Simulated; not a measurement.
# CHN (singlet): one geometry, many settings at distance C2–H3 = 1.448 Å

Aim: run CHN (singlet) at one geometry under a spread of methods and options, and see what each costs and gives.

Method: the settings change from run to run; program: unnamed code, Gaussian basis.

16 further runs of the same task are left out: 13 that didn't finish, 3 set aside as unsound or not needed.

## Step 1: What is computed

The geometry derives from a PBE0/def2-TZVP stationary point (not a proven minimum). One bond is set to the value named and the two fragments are kept rigid.

3 atoms, charge 0, spin multiplicity 1.

Atoms are counted from 1 here; the program's logs count them from 0.

Bond lengths: N1–C2 1.146 Å.

## Step 2: CASSCF(6,4)/6-31G

in.yaml reads:

```yaml
crystal:
  periodic: [false, false, false]
  atoms:
    - {symbol: N, position_ang: [0.000000, 0.000000, -1.246404]}
    - {symbol: C, position_ang: [0.000000, 0.000000, -0.100798]}
    - {symbol: H, position_ang: [0.000000, 0.000000, 1.347202]}
basis:
  gaussian: {orbitals: 6-31G}
correlation: {active_space: {window: {electrons: 6, orbitals: 4}}}
scf: {lower_state_search: off}
```

Launch:

```console
$ dft run in.yaml --threads 1 --pin off --events-out ev --progress --plain --max-ram 2393MiB
```

Log:

```text
Functional definition: HF
  name "HF"
  cite "Fock, Z. Phys. 61, 126 (1930) doi:10.1007/BF01340294"
  parent pbe
  exchange = exact_x
  correlation = 0
these checks for a lower state are left out or cut short: stability, starts, cluster_reference, orbital_swaps, neighbouring_geometries, increment
291 factors; integrals over basis functions are off by at most 2.0e-4 eV
mean field evaluation 1: about -2521.7336 eV, gradient 3.0e1 eV
mean field evaluation 2: about -2521.7450 eV, gradient 3.0e1 eV
mean field evaluation 4: about -2524.1400 eV, gradient 2.5e0 eV
mean field evaluation 8: about -2524.1853 eV, gradient 4.8e-4 eV
a density is far from that of the atoms, so the factors are made again for it
316 factors; integrals over basis functions are off by at most 3.6e-5 eV
mean field evaluation 16: about -2521.7336 eV, gradient 3.0e1 eV
mean field -2524.18551475 eV, -92.7621067125 hartree, gradient 3.7e-6 eV, S^2 0.000000; 1 other end points of the search recorded, 0 dependent functions left out
reference -2524.18551475 eV, -92.7621067125 hartree; 7, 7 occupied and 13, 13 virtual orbitals, 316 factors
state -2524.91334035 eV, -92.7888538102 hartree
Total energy: -2524.91334035 eV, -92.7888538102 hartree
Checks for a lower state left out: stability, starts, cluster_reference, orbital_swaps, neighbouring_geometries, increment
```

It took 0.18 s on 1 thread of Arm Neoverse V1, shared host.

From the report: 16 determinants; active occupations 2.00, 2.00, 1.95, 0.05.

## Step 3: CASSCF(6,6)/6-31G

in.yaml: that of step 2 with these lines changed.

```diff
@@ -8,3 +8,2 @@
   gaussian: {orbitals: 6-31G}
-correlation: {active_space: {window: {electrons: 6, orbitals: 4}}}
-scf: {lower_state_search: off}
+correlation: {active_space: {window: {electrons: 6, orbitals: 6}, states: [{multiplicity: 1, weights: [1, 0.5, 1]}], root: 0}}
```

Same command.

Log:

```text
Functional definition: HF
  name "HF"
  cite "Fock, Z. Phys. 61, 126 (1930) doi:10.1007/BF01340294"
  parent pbe
  exchange = exact_x
  correlation = 0
446 factors; integrals over basis functions are off by at most 1.5e-7 eV
mean field evaluation 1: about -2521.7336 eV, gradient 3.0e1 eV
mean field evaluation 2: about -2521.7453 eV, gradient 3.0e1 eV
mean field evaluation 4: about -2524.1402 eV, gradient 2.5e0 eV
mean field evaluation 8: about -2524.1855 eV, gradient 4.8e-4 eV
mean field -2524.18551977 eV, -92.7621068971 hartree, gradient 4.0e-6 eV, S^2 0.000000; 0 other end points of the search recorded, 0 dependent functions left out
reference -2524.18551977 eV, -92.7621068971 hartree; 7, 7 occupied and 13, 13 virtual orbitals, 446 factors
state -2527.20761049 eV, -92.8731666826 hartree
state -2519.70904524 eV, -92.5975994925 hartree
state -2519.70904524 eV, -92.5975994925 hartree
an earlier search ended where averaged states of different weights were degenerate, so these states were given the mean of their weights and the orbitals were optimised with it
Total energy: -2527.20761049 eV, -92.8731666826 hartree
```

Run time: 0.76 s. Hardware: 1 thread of Arm Neoverse V1, shared host.

From the report: 400 determinants; active occupations (of the averaged states) 1.93, 1.64, 1.64, 0.64, 0.07, 0.07.

## Step 4: NEVPT2(2,2)/6-31G

in.yaml: that of step 3 with these lines changed.

```diff
@@ -8,2 +8,3 @@
   gaussian: {orbitals: 6-31G}
-correlation: {active_space: {window: {electrons: 6, orbitals: 6}, states: [{multiplicity: 1, weights: [1, 0.5, 1]}], root: 0}}
+correlation: {method: sc_nevpt2, electrons: all, active_space: {window: {electrons: 2, orbitals: 2}, states: [{multiplicity: 1, weights: [1, 0.5, 0.5]}]}}
+accuracy: high
```

Launched as before.

Log, cut to the lines that bear on the results:

```text
Functional definition: HF
  name "HF"
  cite "Fock, Z. Phys. 61, 126 (1930) doi:10.1007/BF01340294"
  parent pbe
[...]
463 factors; integrals over basis functions are off by at most 3.0e-9 eV
[...]
mean field -2524.18551979 eV, -92.7621068980 hartree, gradient 3.0e-8 eV, S^2 0.000000; 0 other end points of the search recorded, 0 dependent functions left out
reference -2524.18551979 eV, -92.7621068980 hartree; 7, 7 occupied and 13, 13 virtual orbitals, 463 factors
state -2524.15813604 eV, -92.7611005637 hartree
state -2516.48026340 eV, -92.4789439484 hartree
state -2507.04640972 eV, -92.1322562201 hartree
state -2524.15813604 eV, -92.7611005637 hartree; corrected -2530.55033818 eV, -92.9960096596 hartree
state -2516.48026340 eV, -92.4789439484 hartree; corrected -2520.35524478 eV, -92.6213468875 hartree
state -2507.04640972 eV, -92.1322562201 hartree; corrected -2510.26553574 eV, -92.2505569192 hartree
Total energy: -2522.93036422 eV, -92.7159807815 hartree
```

Wall time 0.43 s (1 thread of Arm Neoverse V1, shared host).

From the report: 4 determinants; active occupations (of the averaged states) 1.25, 0.75.

## Step 5: MRCISD+Q(relaxed)(4,2)/6-31G

in.yaml reads:

```yaml
crystal:
  periodic: [false, false, false]
  atoms:
    - {symbol: N, position_ang: [0.000000, 0.000000, -1.246404]}
    - {symbol: C, position_ang: [0.000000, 0.000000, -0.100798]}
    - {symbol: H, position_ang: [0.000000, 0.000000, 1.347202]}
basis:
  gaussian: {orbitals: 6-31G}
correlation: {method: fic_mrcisd_q_relaxed, electrons: valence, active_space: {window: {electrons: 4, orbitals: 2}}}
```

Same command.

Log, cut to the lines that bear on the results:

```text
Functional definition: HF
  name "HF"
  cite "Fock, Z. Phys. 61, 126 (1930) doi:10.1007/BF01340294"
  parent pbe
[...]
291 factors; integrals over basis functions are off by at most 2.0e-4 eV
[...]
a density is far from that of the atoms, so the factors are made again for it
316 factors; integrals over basis functions are off by at most 3.6e-5 eV
[...]
mean field -2524.18551475 eV, -92.7621067125 hartree, gradient 3.7e-6 eV, S^2 0.000000; 1 other end points of the search recorded, 0 dependent functions left out
reference -2524.18551475 eV, -92.7621067125 hartree; 7, 7 occupied and 13, 13 virtual orbitals, 316 factors
state -2524.18551475 eV, -92.7621067125 hartree
contracted CI cycle   1: correlation 0.00000000 eV, 0.0000000000 hartree, residual 2.01e1 eV
contracted CI cycle   2: correlation -5.26029060 eV, -0.1933121138 hartree, residual 3.92e0 eV
contracted CI cycle   3: correlation -5.58521478 eV, -0.2052528574 hartree, residual 1.39e0 eV
contracted CI cycle   4: correlation -5.62686254 eV, -0.2067833842 hartree, residual 5.72e-1 eV
contracted CI cycle   5: correlation -5.63404890 eV, -0.2070474781 hartree, residual 2.59e-1 eV
contracted CI cycle   6: correlation -5.63556542 eV, -0.2071032091 hartree, residual 9.00e-2 eV
contracted CI cycle   7: correlation -5.63572321 eV, -0.2071090081 hartree, residual 2.51e-2 eV
contracted CI cycle   8: correlation -5.63573577 eV, -0.2071094697 hartree, residual 8.53e-3 eV
contracted CI cycle   9: correlation -5.63573729 eV, -0.2071095252 hartree, residual 3.13e-3 eV
contracted CI cycle  10: correlation -5.63573745 eV, -0.2071095312 hartree, residual 8.53e-4 eV
state -2524.18551475 eV, -92.7621067125 hartree; corrected -2530.41205016 eV, -92.9909276684 hartree
WARN: 2 active orbitals are nearly empty or full. The corrections depend on them more than the energy does, and are more stable in an active space without them
Total energy: -2530.41205016 eV, -92.9909276684 hartree
```

Wall time 0.4 s (1 thread of Arm Neoverse V1, shared host).

From the report: 1 determinant; active occupations 2.00, 2.00. The report marks this result as in doubt.

## Step 6: MRCISD+Q(4,2)/6-31G

in.yaml: that of step 5 with these lines changed.

```diff
@@ -8,2 +8,2 @@
   gaussian: {orbitals: 6-31G}
-correlation: {method: fic_mrcisd_q_relaxed, electrons: valence, active_space: {window: {electrons: 4, orbitals: 2}}}
+correlation: {method: fic_mrcisd_q, electrons: valence, active_space: {window: {electrons: 4, orbitals: 2}}}
```

Same command.

Log, cut to the lines that bear on the results:

```text
Functional definition: HF
  name "HF"
  cite "Fock, Z. Phys. 61, 126 (1930) doi:10.1007/BF01340294"
  parent pbe
[...]
291 factors; integrals over basis functions are off by at most 2.0e-4 eV
[...]
a density is far from that of the atoms, so the factors are made again for it
316 factors; integrals over basis functions are off by at most 3.6e-5 eV
[...]
mean field -2524.18551475 eV, -92.7621067125 hartree, gradient 3.7e-6 eV, S^2 0.000000; 1 other end points of the search recorded, 0 dependent functions left out
reference -2524.18551475 eV, -92.7621067125 hartree; 7, 7 occupied and 13, 13 virtual orbitals, 316 factors
state -2524.18551475 eV, -92.7621067125 hartree
contracted CI cycle   1: correlation 0.00000000 eV, 0.0000000000 hartree, residual 2.01e1 eV
contracted CI cycle   2: correlation -5.26029060 eV, -0.1933121138 hartree, residual 3.92e0 eV
contracted CI cycle   3: correlation -5.58521478 eV, -0.2052528574 hartree, residual 1.39e0 eV
contracted CI cycle   4: correlation -5.62686254 eV, -0.2067833842 hartree, residual 5.72e-1 eV
contracted CI cycle   5: correlation -5.63404890 eV, -0.2070474781 hartree, residual 2.59e-1 eV
contracted CI cycle   6: correlation -5.63556542 eV, -0.2071032091 hartree, residual 9.00e-2 eV
contracted CI cycle   7: correlation -5.63572321 eV, -0.2071090081 hartree, residual 2.51e-2 eV
contracted CI cycle   8: correlation -5.63573577 eV, -0.2071094697 hartree, residual 8.53e-3 eV
contracted CI cycle   9: correlation -5.63573729 eV, -0.2071095252 hartree, residual 3.13e-3 eV
contracted CI cycle  10: correlation -5.63573745 eV, -0.2071095312 hartree, residual 8.53e-4 eV
state -2524.18551475 eV, -92.7621067125 hartree; corrected -2530.41205016 eV, -92.9909276684 hartree
WARN: 2 active orbitals are nearly empty or full. The corrections depend on them more than the energy does, and are more stable in an active space without them
Total energy: -2530.41205016 eV, -92.9909276684 hartree
```

Wall time 0.38 s (1 thread of Arm Neoverse V1, shared host).

From the report: 1 determinant; active occupations 2.00, 2.00. The report marks this result as in doubt.

## Step 7: CCSDT/6-31G

in.yaml reads:

```yaml
crystal:
  periodic: [false, false, false]
  atoms:
    - {symbol: N, position_ang: [0.000000, 0.000000, -1.246404]}
    - {symbol: C, position_ang: [0.000000, 0.000000, -0.100798]}
    - {symbol: H, position_ang: [0.000000, 0.000000, 1.347202]}
basis:
  gaussian: {orbitals: 6-31G, point_charges: [{charge: -1.00, position_ang: [3.054, -0.641, -0.216]}]}
magnetization: {spin_polarized: false}
hamiltonian: {xc: {name: r2SCAN}}
correlation: {method: ccsdt, electrons: all, diis_vectors: 1}
scf: {lower_state_search: off}
```

Same command.

Log, cut to the lines that bear on the results:

```text
Functional definition: r2SCAN
  name "r2SCAN"
  cite "Furness, Kaplan, Ning, Perdew & Sun, J. Phys. Chem. Lett. 11, 8208 (2020) doi:10.1021/acs.jpclett.0c02405"
  cite "Furness, Kaplan, Ning, Perdew & Sun, J. Phys. Chem. Lett. 11, 9248 (2020) doi:10.1021/acs.jpclett.0c03077"
  parent r2scan
[...]
446 factors; integrals over basis functions are off by at most 1.5e-7 eV
[...]
mean field -2538.28018290 eV, -93.2800762136 hartree, gradient 5.0e-7 eV, S^2 0.000000; 0 other end points of the search recorded, 0 dependent functions left out
reference -2523.98521091 eV, -92.7547456822 hartree; 7, 7 occupied and 13, 13 virtual orbitals, 446 factors
second order -6.40261008 eV of doubles, -0.22114479 eV of singles
cycle   1  -5.97317792 eV  change    6.4e-1 eV  update   1.1e-1
[...]
cycle  28  -6.70139483 eV  change   -1.2e-6 eV  update   4.0e-7
Total energy: -2530.68660574 eV, -93.0010173999 hartree
Checks for a lower state left out: stability, starts, cluster_reference, orbital_swaps, neighbouring_geometries, increment
```

It took 1.9 s on 1 thread of Arm Neoverse V1, shared host.

From the report: correlation -6.7014 eV; T1 0.011; largest double amplitude 0.11. The orbitals are Kohn-Sham ones, so correlation energy and T1 don't compare with those on Hartree-Fock orbitals.

## Step 8: The runs in one table

Where basis and cores are those of an earlier FCI/6-31G run (-2530.5765 eV), and the state is the same kind, the miss against it is given. † marks a result that the program doubts.

| level | correlated | functions | energy (eV) | from FCI (meV) | time |
| --- | --- | --- | --- | --- | --- |
| CASSCF(6,4)/6-31G |  | 20 | -2524.9133 | 5663.2 | 0.18 s |
| CASSCF(6,6)/6-31G (lowest root of an average) |  | 20 | -2527.2076 |  | 0.76 s |
| NEVPT2(2,2)/6-31G (mean of several states) | all | 20 | -2522.9304 |  | 0.43 s |
| MRCISD+Q(relaxed)(4,2)/6-31G † | valence | 20 | -2530.4121 |  | 0.4 s |
| MRCISD+Q(4,2)/6-31G † | valence | 20 | -2530.4121 |  | 0.38 s |
| CCSDT/6-31G (beside a point charge, on r2SCAN orbitals) | all | 20 | -2530.6866 |  | 1.9 s |

## Step 9: What came out

| quantity | value |
| --- | --- |
| runs | 6 |
| quickest | CASSCF(6,4)/6-31G, 0.18 s |
| slowest | CCSDT/6-31G (beside a point charge, on r2SCAN orbitals), 1.9 s |

Total energies in different bases, with other cores or another treatment of relativity can't be set against each other. CCSDT/6-31G (beside a point charge, on r2SCAN orbitals) took 10 times as long as CASSCF(6,4)/6-31G; the jobs differ in more than the method. Hartree-Fock, CASSCF and CASCI lack dynamic correlation by design.
